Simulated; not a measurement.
bcc Rb was calculated with PBEsol (PAW).

Settings: plane-wave cutoff 520 eV, 16×16×16 k mesh, Fermi–Dirac smearing 0.067 eV (set by the program), scalar-relativistic PAW data made under PBE.

The cell has the measured lattice: a = b = c = 5.699 Å, α = β = γ = 90.00°.

Estimate the Voigt–Reuss–Hill bulk modulus, elastic constant C12, elastic constant C44, Voigt–Reuss–Hill shear modulus (Hill average) and elastic constant C11 that the calculation returns.


* **Voigt–Reuss–Hill bulk modulus**: 2.24 GPa
* **elastic constant C12**: 2.11 GPa
* **elastic constant C44**: 1.88 GPa
* **Voigt–Reuss–Hill shear modulus (Hill average)**: 0.81 GPa
* **elastic constant C11**: 2.50 GPa

Measured, for comparison: elastic constant C12 2.87 GPa, elastic constant C44 2.21 GPa, elastic constant C11 3.41 GPa (temperature not stated, not corrected to a static lattice; as tabulated in arXiv:1601.06701). Computed (rounded) less measured: elastic constant C12 -26 %, elastic constant C44 -15 %, elastic constant C11 -27 %.

Note: the cell isn't this level's own but the room-temperature one. At this level it is under a tension of 0.18 GPa, which softens the elastic constants, so the differences from measurement aren't the functional's alone.

Elastic constants are with the ions relaxed.

Apart from the thermal expansion in the measured lattice, the computed numbers hold no vibrational or temperature effects.

Cost on a shared machine: roughly 2.0 core-minutes.

The program is an electronic-structure code.
